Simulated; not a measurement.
C2H4O2, closed shell: a pair in one relaxed arrangement.

in.yaml

```yaml
crystal:
  periodic: [false, false, false]
  atoms:
    - {symbol: C, position_ang: [0.132991, -0.085209, -1.294696]}
    - {symbol: H, position_ang: [-0.680435, 0.635792, -1.212584]}
    - {symbol: H, position_ang: [-0.165796, -1.025713, -0.831981]}
    - {symbol: H, position_ang: [1.019629, 0.307709, -0.797283]}
    - {symbol: H, position_ang: [0.356808, -0.256790, -2.347155]}
    - {symbol: O, position_ang: [-0.989870, -0.722600, 2.139536]}
    - {symbol: C, position_ang: [-0.221092, 0.141460, 2.160049]}
    - {symbol: O, position_ang: [0.547666, 1.005453, 2.183914]}
basis:
  gaussian: {orbitals: "def2-TZVPPD.json"}
hamiltonian: {xc: {name: B97M-V}}
```

The basis file named in the input lies beside it (Basis Set Exchange, JSON).

Launched with

```bash
dft run in.yaml --threads 4 --pin off --events-out ev --progress --plain --max-ram 9574MiB
```

Output of the program:

```
Functional definition: B97M-V
  name "B97M-V"
  cite "Mardirossian & Head-Gordon, J. Chem. Phys. 142, 074111 (2015) doi:10.1063/1.4907719"
  cite "Becke, J. Chem. Phys. 107, 8554 (1997) doi:10.1063/1.475007"
  cite "Vydrov & Van Voorhis, J. Chem. Phys. 133, 244103 (2010) doi:10.1063/1.3521275"
  # Of w^i u^j: cxij and so on, Table III.
  parameter cx00 = 1.000
  parameter cx01 = 1.308
  parameter cx02 = 1.901
  parameter cx10 = 0.416
  parameter cx11 = 3.070
  parameter css00 = 1.000
  parameter css02 = -1.855
  parameter css10 = -5.668
  parameter css32 = -20.497
  parameter css42 = -20.364
  parameter cos00 = 1.000
  parameter cos01 = 1.573
  parameter cos03 = -6.298
  parameter cos10 = 2.535
  parameter cos32 = -6.427
  parameter b = 6.0
  parameter c = 0.01
  gx(w, u) = cx00 + cx01*u + cx02*u^2 + (cx10 + cx11*u)*w
  gss(w, u) = css00 + css02*u^2 + css10*w + (css32*w^3 + css42*w^4)*u^2
  gos(w, u) = cos00 + cos01*u + cos03*u^3 + cos10*w + cos32*w^3*u^2
  exchange = spin_sum(e_x_unif_s*gx(b97_w, b97_u_x))
  correlation = spin_sum(e_c_pw_mod_same_spin*gss(b97_w, b97_u_same))
      + integral(e_c_pw_mod_opposite_spin*gos(b97_w_opposite, b97_u_opposite)) + vv10(b, c)
952 factors; their error is unknown
mean field evaluation 1: about -6226.8220 eV, gradient 6.9e1 eV
mean field evaluation 2: about -6218.4268 eV, gradient 9.3e1 eV
mean field evaluation 4: about -6235.7347 eV, gradient 4.0e0 eV
mean field evaluation 8: about -6235.7603 eV, gradient 4.9e-2 eV
mean field evaluation 16: about -6235.7603 eV, gradient 2.2e-5 eV
mean field -6235.76029185 eV, -229.1599639753 hartree, gradient 3.6e-5 eV, S^2 0.000000; 0 other end points of the search recorded, 0 dependent functions left out
reference -6235.76036663 eV, -229.1599667235 hartree; 16, 16 occupied and 206, 206 virtual orbitals, 952 factors
Total energy: -6235.76036663 eV, -229.1599667235 hartree
```

The lines “mean field evaluation” count trial sets of orbitals through the whole run, from several starts and some on an approximate energy, so they need not fall steadily or lie above the final value.

The run took about 2.4 s on 4 CPU threads of an Intel Xeon 6975P-C (shared host).
